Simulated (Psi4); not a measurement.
# NS (SMILES [N]=S) at UB3LYP/cc-pVTZ

What is the energy change on altering one bond length of NS at UB3LYP/cc-pVTZ? 

Program for the calculation: Psi4 1.11.

4 further runs of the same task are left out: 4 that didn't finish.

**Experimental background.**

NIST CCCBDB quotes, for the gas: dipole moment 1.81 D.

How close the calculation comes is told below.

## (1) Starting point

The species is NS (2 atoms), meant as a doublet with charge 0. SMILES: `[N]=S`. The coordinates come from a PBE0-D4/def2-TZVP relaxation.

Bond lengths: N1–S2 1.486 Å.

## (2) A single-point energy at UB3LYP/cc-pVTZ

ns.json

```json
{
 "schema_name": "qcschema_input",
 "schema_version": 1,
 "molecule": {
  "schema_name": "qcschema_molecule",
  "schema_version": 2,
  "symbols": ["N", "S"],
  "geometry": [0.0, 0.0, -0.02120273, 0.0, 0.0, 2.7862122],
  "molecular_charge": 0,
  "molecular_multiplicity": 2,
  "fix_symmetry": "c1"
 },
 "driver": "energy",
 "model": {
  "method": "b3lyp",
  "basis": "cc-pVTZ"
 },
 "keywords": {
  "reference": "uks",
  "puream": true,
  "e_convergence": 1e-09,
  "d_convergence": 1e-08,
  "scf_type": "pk",
  "dft_radial_points": 99,
  "dft_spherical_points": 590,
  "maxiter": 100
 }
}
```

The run is started by

```bash
psi4 --qcschema ns.json -n 1 --memory 2200MB
```

stdout:

```text
[...]
  Running in c1 symmetry.
[...]
  Nuclear repulsion =   39.894352203933032
[...]
  Multiplicity = 2
[...]
  Nalpha       = 12
  Nbeta        = 11
[...]
    Number of basis functions: 64
[...]
   @UKS iter   1:  -452.67356032533604   -5.42835e-02   1.14559e-02 ADIIS/DIIS
[...]
   @UKS iter  13:  -452.91784403346418   -7.73070e-12   4.46736e-09 DIIS
[...]
   @S^2 Observed:                7.563894939E-01
[...]
    Orbital Energies [Eh]
    ---------------------
    Alpha Occupied:
       1A    -88.964094     2A    -14.393219     3A     -8.015767
       4A     -5.978352     5A     -5.975902     6A     -5.975219
       7A     -0.952373     8A     -0.610086     9A     -0.416459
      10A     -0.396470    11A     -0.391057    12A     -0.219196
    Alpha Virtual:
      13A     -0.136769    14A      0.041497    15A      0.257721
      16A      0.259665    17A      0.275960    18A      0.310317
      19A      0.311401    20A      0.324687    21A      0.415898
      22A      0.420740    23A      0.427749    24A      0.494499
      25A      0.500951    26A      0.815662    27A      0.850411
[...]
  @UKS Final Energy:  -452.91784403346418
   => Energetics <=
    Nuclear Repulsion Energy =             39.8943522039330318
    One-Electron Energy =                -702.7449615474915845
    Two-Electron Energy =                 236.1375709141415200
    DFT Exchange-Correlation Energy =     -26.2048056040471984
    Empirical Dispersion Energy =           0.0000000000000000
    VV10 Nonlocal Energy =                  0.0000000000000000
    Total Energy =                       -452.9178440334641778
[...]
 Multipole Moments:
 ------------------------------------------------------------------------------------
     Multipole            Electronic (a.u.)      Nuclear  (a.u.)        Total (a.u.)
 ------------------------------------------------------------------------------------
 L = 1.  Multiply by 2.5417464519 to convert [e a0] to [Debye]
 Dipole X            :         -0.0000000            0.0000000           -0.0000000
 Dipole Y            :          0.0000000            0.0000000            0.0000000
 Dipole Z            :          0.7065982            0.0149414            0.7215397
 Magnitude           :                                                    0.7215397
[...]
```

The result, in JSON:

```text
{
 "driver": "energy",
 "model": {
  "method": "b3lyp",
  "basis": "cc-pVTZ"
 },
 "success": true,
 "return_result": -452.9178440334642,
 "properties": {
  "calcinfo_nbasis": 64,
  "calcinfo_nmo": 64,
  "calcinfo_nalpha": 12,
  "calcinfo_nbeta": 11,
  "calcinfo_natom": 2,
  "nuclear_repulsion_energy": 39.89435220393303,
  "return_energy": -452.9178440334642,
  "scf_one_electron_energy": -702.7449615474916,
  "scf_two_electron_energy": 236.13757091414152,
  "scf_xc_energy": -26.2048056040472,
  "scf_dipole_moment": [-2.74671753736119e-14, 1.9105954652735152e-14, 0.7215396682751694],
  "scf_total_energy": -452.9178440334642,
  "scf_iterations": 13
 }
}
```

Run time: 17 s. Hardware: 1 thread of Intel Xeon at 2.50GHz (Skylake/Cascade Lake), shared host; peak memory 0.63 GiB.

## (3) The distorted shape: energy and forces at UB3LYP/cc-pVTZ

job.py

```python
import psi4

psi4.set_memory(2200000000)
psi4.set_num_threads(1)
psi4.core.set_output_file('run.log', False)

geom = psi4.geometry("""
0 2
N      0.000000     0.000000    -1.794000
S      0.000000     0.000000     1.474400
units angstrom
symmetry c1
no_reorient
no_com
""")

options = {'basis': 'cc-pVTZ', 'reference': 'uks', 'puream': True, 'e_convergence': 1e-09, 'd_convergence': 1e-08, 'scf_type': 'pk', 'dft_radial_points': 99, 'dft_spherical_points': 590, 'maxiter': 100}
psi4.set_options(options)

e_tot = psi4.gradient('B3LYP')
print('gradient / Eh bohr^-1')
print(e_tot.np.round(6))
```

The run is started by

```bash
python job.py
```

run.log:

```text
[...]
  Running in c1 symmetry.
[...]
  Nuclear repulsion =   18.133596743066946
[...]
  Multiplicity = 2
[...]
  Nalpha       = 12
  Nbeta        = 11
[...]
    Number of basis functions: 64
[...]
   @UKS iter   1:  -452.55774364469670   -6.83014e-01   3.99103e-03 ADIIS/DIIS
[...]
   @UKS iter  22:  -452.74353091159759   -4.54747e-13   1.56120e-09 DIIS
[...]
   @S^2 Observed:                2.694199698E+00
[...]
    Orbital Energies [Eh]
    ---------------------
    Alpha Occupied:
       1A    -88.938041     2A    -14.443518     3A     -7.985040
       4A     -5.944150     5A     -5.943896     6A     -5.940073
       7A     -0.816139     8A     -0.632959     9A     -0.361689
      10A     -0.361498    11A     -0.361336    12A     -0.262250
    Alpha Virtual:
      13A     -0.176745    14A     -0.173711    15A      0.292028
      16A      0.300023    17A      0.306202    18A      0.313505
      19A      0.364374    20A      0.366392    21A      0.374144
      22A      0.377273    23A      0.382497    24A      0.444351
      25A      0.446328    26A      0.454384    27A      0.654868
[...]
  @UKS Final Energy:  -452.74353091159759
   => Energetics <=
    Nuclear Repulsion Energy =             18.1335967430669456
    One-Electron Energy =                -659.6432570008239509
    Two-Electron Energy =                 214.8679852980028215
    DFT Exchange-Correlation Energy =     -26.1018559518434294
    Empirical Dispersion Energy =           0.0000000000000000
    VV10 Nonlocal Energy =                  0.0000000000000000
    Total Energy =                       -452.7435309115975883
[...]
 Multipole Moments:
 ------------------------------------------------------------------------------------
     Multipole            Electronic (a.u.)      Nuclear  (a.u.)        Total (a.u.)
 ------------------------------------------------------------------------------------
 L = 1.  Multiply by 2.5417464519 to convert [e a0] to [Debye]
 Dipole X            :         -0.0000000            0.0000000           -0.0000000
 Dipole Y            :         -0.0000000            0.0000000           -0.0000000
 Dipole Z            :        -20.8800945           20.8482145           -0.0318800
 Magnitude           :                                                    0.0318800
[...]
  -Total Gradient:
     Atom            X                  Y                   Z
    ------   -----------------  -----------------  -----------------
       1        0.000000000000     0.000000000000    -0.004115550108
       2       -0.000000000001    -0.000000000000     0.004116422991
[...]
```

On the terminal:

```text
gradient / Eh bohr^-1
[[ 0.        0.       -0.004116]
 [-0.       -0.        0.004116]]
```

Wall time 33 s (1 thread of Intel Xeon at 2.50GHz (Skylake/Cascade Lake), shared host); peak memory 0.61 GiB.

## (4) Outcome

At UB3LYP/cc-pVTZ:

| quantity | value |
| --- | --- |
| first shape: total energy | -452.91784 Eh |
| first shape: dipole moment | 1.83 D |
| first shape: HOMO energy (highest over α and β) | -5.96 eV |
| first shape: LUMO energy (lowest over α and β) | -3.72 eV |
| first shape: ⟨S²⟩ | 0.756 |
| distorted shape: total energy | -452.74353 Eh |
| distorted shape: dipole moment | 0.08 D |
| distorted shape: HOMO energy (highest over α and β) | -7.14 eV |
| distorted shape: LUMO energy (lowest over α and β) | -4.81 eV |
| distorted shape: ⟨S²⟩ | 2.694 |
| distorted shape: largest force on an atom | 0.212 eV/Å |
| energy change with the N1–S2 bond stretched from 1.486 to 3.268 Å | 4.743 eV |

**Reading.** With the N1–S2 bond stretched from 1.486 to 3.268 Å the energy rises by 4.74 eV (458 kJ/mol). The first shape isn't relaxed at this level, so the change isn't measured from a minimum. Experiment gives 1.81 D for the dipole moment (NIST CCCBDB), so the computed value is 0.02 D (1.3 %) too high. ⟨S²⟩ (distorted shape) is 2.69 where a pure doublet has 0.75: the reference is spin-contaminated.
